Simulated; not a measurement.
# SO (triplet): from Hartree-Fock to the top rungs, 6-31G, part 2 of 2

Gaussian basis; 6-31G, core rule «outside noble gas», up to 6 orbitals frozen. Earlier steps stand in the parts before.

## Step 12: CASSCF and MRCISD+Q, 12 electrons in 8 orbitals

in.yaml

```yaml
crystal:
  periodic: [false, false, false]
  atoms:
    - {symbol: O, position_ang: [0.000000, 0.000000, 0.000000]}
    - {symbol: S, position_ang: [0.000000, 0.000000, 1.523988]}
basis:
  gaussian: {orbitals: 6-31G}
magnetization: {spin_polarized: false, initial_magnetization: 2}
correlation: {method: fic_mrcisd_q, electrons: outside_noble_gas, active_space: {window: {electrons: 12, orbitals: 8}, shells: [{species: O, l: s, shell: 2}, {species: O, l: p, shell: 2}, {species: S, l: s, shell: 3}, {species: S, l: p, shell: 3}]}}
```

Started as:

```console
$ dft run in.yaml --threads 1 --pin off --events-out ev --progress --plain --max-ram 4160MiB --backend cpu
```

Standard output, cut to the lines that bear on the results:

```text
Functional definition: HF
  name "HF"
  cite "Fock, Z. Phys. 61, 126 (1930) doi:10.1007/BF01340294"
  parent pbe
[...]
393 factors; integrals over basis functions are off by at most 4.9e-8 eV
[...]
mean field -12850.02184052 eV, -472.2295925814 hartree, gradient 3.0e-6 eV, S^2 2.000000; 0 other end points of the search recorded, 0 dependent functions left out
reference -12850.02184052 eV, -472.2295925814 hartree; 13, 11 occupied and 9, 11 virtual orbitals, 393 factors
state -12852.34250579 eV, -472.3148754570 hartree
contracted CI cycle   1: correlation 0.00000000 eV, 0.0000000000 hartree, residual 1.52e1 eV
contracted CI cycle   2: correlation -2.64013838 eV, -0.0970232960 hartree, residual 3.29e0 eV
contracted CI cycle   3: correlation -2.78014635 eV, -0.1021684938 hartree, residual 8.76e-1 eV
contracted CI cycle   4: correlation -2.79081320 eV, -0.1025604934 hartree, residual 2.40e-1 eV
contracted CI cycle   5: correlation -2.79153280 eV, -0.1025869382 hartree, residual 5.44e-2 eV
contracted CI cycle   6: correlation -2.79157340 eV, -0.1025884304 hartree, residual 1.20e-2 eV
contracted CI cycle   7: correlation -2.79157516 eV, -0.1025884948 hartree, residual 2.65e-3 eV
contracted CI cycle   8: correlation -2.79157525 eV, -0.1025884982 hartree, residual 5.32e-4 eV
state -12852.34250579 eV, -472.3148754570 hartree; corrected -12855.24543169 eV, -472.4215560161 hartree
Total energy: -12855.24543169 eV, -472.4215560161 hartree
Checks for a lower state left out: starts, orbital_swaps
```

It took 1.1 s on 1 thread of AMD EPYC 7R13, shared host.

From the report: 192 determinants; active occupations 2.00, 2.00, 1.96, 1.96, 1.95, 1.04, 1.04, 0.05.

## Step 13: CASSCF and MRCISD+Q(relaxed), 12 electrons in 8 orbitals

in.yaml

```yaml
crystal:
  periodic: [false, false, false]
  atoms:
    - {symbol: O, position_ang: [0.000000, 0.000000, 0.000000]}
    - {symbol: S, position_ang: [0.000000, 0.000000, 1.523988]}
basis:
  gaussian: {orbitals: 6-31G}
magnetization: {spin_polarized: false, initial_magnetization: 2}
correlation: {method: fic_mrcisd_q_relaxed, electrons: outside_noble_gas, active_space: {window: {electrons: 12, orbitals: 8}, shells: [{species: O, l: s, shell: 2}, {species: O, l: p, shell: 2}, {species: S, l: s, shell: 3}, {species: S, l: p, shell: 3}]}}
```

The command is unchanged.

Standard output, cut to the lines that bear on the results:

```text
Functional definition: HF
  name "HF"
  cite "Fock, Z. Phys. 61, 126 (1930) doi:10.1007/BF01340294"
  parent pbe
[...]
393 factors; integrals over basis functions are off by at most 4.9e-8 eV
[...]
mean field -12850.02184052 eV, -472.2295925814 hartree, gradient 3.0e-6 eV, S^2 2.000000; 0 other end points of the search recorded, 0 dependent functions left out
reference -12850.02184052 eV, -472.2295925814 hartree; 13, 11 occupied and 9, 11 virtual orbitals, 393 factors
state -12852.34250579 eV, -472.3148754570 hartree
contracted CI cycle   1: correlation 0.00000000 eV, 0.0000000000 hartree, residual 1.52e1 eV
contracted CI cycle   2: correlation -2.64013838 eV, -0.0970232960 hartree, residual 3.63e0 eV
contracted CI cycle   3: correlation -2.79442413 eV, -0.1026931927 hartree, residual 1.73e0 eV
contracted CI cycle   4: correlation -2.83089159 eV, -0.1040333471 hartree, residual 5.92e-1 eV
contracted CI cycle   5: correlation -2.83548949 eV, -0.1042023167 hartree, residual 2.03e-1 eV
contracted CI cycle   6: correlation -2.83597595 eV, -0.1042201937 hartree, residual 7.00e-2 eV
contracted CI cycle   7: correlation -2.83604180 eV, -0.1042226139 hartree, residual 2.47e-2 eV
contracted CI cycle   8: correlation -2.83604988 eV, -0.1042229107 hartree, residual 1.03e-2 eV
contracted CI cycle   9: correlation -2.83605148 eV, -0.1042229697 hartree, residual 3.66e-3 eV
contracted CI cycle  10: correlation -2.83605169 eV, -0.1042229774 hartree, residual 1.38e-3 eV
state -12852.34250579 eV, -472.3148754570 hartree; corrected -12855.29529816 eV, -472.4233885752 hartree
Total energy: -12855.29529816 eV, -472.4233885752 hartree
Checks for a lower state left out: starts, orbital_swaps
```

Run time: 1.4 s. Hardware: 1 thread of AMD EPYC 7R13, shared host.

From the report: 192 determinants; active occupations 2.00, 2.00, 1.96, 1.96, 1.95, 1.04, 1.04, 0.05.

## Step 14: CASSCF and NEVPT2, 12 electrons in 8 orbitals

in.yaml

```yaml
crystal:
  periodic: [false, false, false]
  atoms:
    - {symbol: O, position_ang: [0.000000, 0.000000, 0.000000]}
    - {symbol: S, position_ang: [0.000000, 0.000000, 1.523988]}
basis:
  gaussian: {orbitals: 6-31G}
magnetization: {spin_polarized: false, initial_magnetization: 2}
correlation: {method: sc_nevpt2, electrons: outside_noble_gas, active_space: {window: {electrons: 12, orbitals: 8}, shells: [{species: O, l: s, shell: 2}, {species: O, l: p, shell: 2}, {species: S, l: s, shell: 3}, {species: S, l: p, shell: 3}]}}
```

Launched as before.

Standard output:

```text
Functional definition: HF
  name "HF"
  cite "Fock, Z. Phys. 61, 126 (1930) doi:10.1007/BF01340294"
  parent pbe
  exchange = exact_x
  correlation = 0
393 factors; integrals over basis functions are off by at most 4.9e-8 eV
mean field evaluation 1: about -12848.0752 eV, gradient 2.4e1 eV
mean field evaluation 2: about -12848.2104 eV, gradient 2.4e1 eV
mean field evaluation 4: about -12849.9368 eV, gradient 1.6e0 eV
mean field evaluation 8: about -12849.9577 eV, gradient 8.2e-1 eV
mean field evaluation 16: about -12849.9634 eV, gradient 8.4e-4 eV
mean field evaluation 32: about -12850.0218 eV, gradient 3.0e-6 eV
mean field -12850.02184052 eV, -472.2295925814 hartree, gradient 3.0e-6 eV, S^2 2.000000; 0 other end points of the search recorded, 0 dependent functions left out
reference -12850.02184052 eV, -472.2295925814 hartree; 13, 11 occupied and 9, 11 virtual orbitals, 393 factors
state -12852.34250579 eV, -472.3148754570 hartree
state -12852.34250579 eV, -472.3148754570 hartree; corrected -12854.71591591 eV, -472.4020966703 hartree
Total energy: -12854.71591591 eV, -472.4020966703 hartree
Checks for a lower state left out: starts, orbital_swaps
```

Run time: 0.4 s. Hardware: 1 thread of AMD EPYC 7R13, shared host.

From the report: 192 determinants; active occupations 2.00, 2.00, 1.96, 1.96, 1.95, 1.04, 1.04, 0.05.

## Step 15: Full CI

in.yaml

```yaml
crystal:
  periodic: [false, false, false]
  atoms:
    - {symbol: O, position_ang: [0.000000, 0.000000, 0.000000]}
    - {symbol: S, position_ang: [0.000000, 0.000000, 1.523988]}
basis:
  gaussian: {orbitals: 6-31G}
magnetization: {spin_polarized: false, initial_magnetization: 2}
correlation: {method: fci, electrons: outside_noble_gas}
```

Started as:

```console
$ dft run in.yaml --threads 2 --pin off --events-out ev --progress --plain --max-ram 49920MiB --backend cuda --devices 0, --max-vram 37GiB
```

Standard output, cut to the lines that bear on the results:

```text
Functional definition: HF
  name "HF"
  cite "Fock, Z. Phys. 61, 126 (1930) doi:10.1007/BF01340294"
  parent pbe
[...]
393 factors; integrals over basis functions are off by at most 4.9e-8 eV
[...]
mean field -12850.02184052 eV, -472.2295925813 hartree, gradient 2.1e-6 eV, S^2 2.000000; 0 other end points of the search recorded, 0 dependent functions left out
[...]
6 core orbitals not correlated: weight in the atoms' cores, before any rotation towards them, 1.000 or more for the frozen orbitals, at most 0.000 for the correlated occupied ones
reference -12850.02184052 eV, -472.2295925813 hartree; 7, 5 occupied and 9, 11 virtual orbitals, 393 factors
state -12855.31194694 eV, -472.4240004065 hartree
Total energy: -12855.31194694 eV, -472.4240004065 hartree
```

Run time: 12 s. Hardware: 1 × H100 (card shared with other runs) with 2 threads of AMD EPYC 7R13, shared host; peak host memory 0.76 GiB.

From the report: 16,028,928 determinants, symmetry A2.

## Step 16: How many determinants matter

Natural occupations of the FCI state about the gap (report; correlated orbitals 3 to 12): 1.951, 1.951, 1.948, 1.028, 1.028, 0.054, 0.014, 0.014, 0.012, 0.007. The count of effectively unpaired electrons, Σ n²(2 − n)², is 2.04; a single determinant of this spin has 2.

## Step 17: All levels against the top one

The yardstick is full CI for this spin, exact in this basis with these frozen cores. Rows without a time come out of other runs: HF, MP2 and CCSD of CCSD(T), CCSDT of CCSDT(Q), CASSCF and MRCISD of the multireference runs.

Differences are taken before rounding.

```csv
method,energy from the lowest RHF (meV),from FCI (meV),time
RHF,0.0,+5290.2,
UHF,-268.4,+5021.9,0.24 s
RMP2,-5398.7,-108.5,
UMP2,-5137.4,+152.9,
CISD,-4689.9,+600.3,0.66 s
RCCSD,-5100.8,+189.5,
UCCSD,-5123.3,+167.0,
RCCSD(T),-5237.7,+52.5,0.73 s
UCCSD(T),-5239.3,+50.9,0.63 s
BCCD(T),-5237.4,+52.8,0.79 s
RCCSDT,-5244.2,+46.0,
UCCSDT,-5246.7,+43.5,
CISDTQ,-5267.8,+22.4,11 s
RCCSDT(Q),-5291.6,-1.4,4.5 s
UCCSDT(Q),-5290.2,+0.1,3.7 s
RCCSDTQ,-5286.3,+4.0,53 s
UCCSDTQ,-5287.1,+3.1,53 s
CASSCF valence,-2320.8,+2969.4,
NEVPT2 valence,-4694.2,+596.0,0.4 s
MRCISD valence,-5112.4,+177.9,
MRCISD+Q valence,-5223.7,+66.5,1.1 s
MRCISD+Q(relaxed) valence,-5273.6,+16.6,1.4 s
FCI,-5290.2,0,12 s (GPU)
```

Some runs used a GPU and others CPU threads alone; cost is compared among the CPU runs only.

Among the levels timed on like hardware, those that no quicker one beats, quickest first: UHF (0.24 s, +5021.9 meV); NEVPT2 valence (0.4 s, +596.0 meV); UCCSD(T) (0.63 s, +50.9 meV); MRCISD+Q(relaxed) valence (1.4 s, +16.6 meV); UCCSDT(Q) (3.7 s, +0.1 meV).

## Step 18: Results

What follows sums up all 2 parts.

| quantity | value |
| --- | --- |
| FCI below the RHF energy | -5.2902 eV |
| RMP2 from FCI | -108.5 meV |
| UMP2 from FCI | +152.9 meV |
| RCCSD from FCI | +189.5 meV |
| RCCSD(T) from FCI | +52.5 meV |
| UCCSD(T) from FCI | +50.9 meV |
| RCCSDT(Q) from FCI | -1.4 meV |
| UCCSDT(Q) from FCI | +0.1 meV |
| NEVPT2 valence from FCI | +596.0 meV |
| MRCISD+Q valence from FCI | +66.5 meV |
| MRCISD+Q(relaxed) valence from FCI | +16.6 meV |
| levels within 1 kcal/mol (43 meV) | CISDTQ, RCCSDT(Q), UCCSDT(Q), RCCSDTQ, UCCSDTQ, MRCISD+Q(relaxed) valence |
| T1 diagnostic | 0.015 |
| effectively unpaired electrons | 2.04 |

**Reading.** RCCSD(T) lands +52.5 meV from the yardstick (1.0 % of the correlation energy). RMP2 falls below full CI, which methods that aren't variational can do. One determinant dominates. Of the multireference levels listed MRCISD+Q(relaxed) valence comes nearest in total energy (+16.6 meV), which doesn't show that its space is the better one. Coupled cluster took another determinant than the lowest Hartree-Fock one. These misses are within one basis, not against nature; the frozen cores of restricted and unrestricted runs differ, which can shift their rows.

UCCSDT(Q) reaches 0.1 meV from the reference in 3.7 s; the quickest level in the cost chart, UHF, takes 0.24 s and misses by 5021.9 meV.
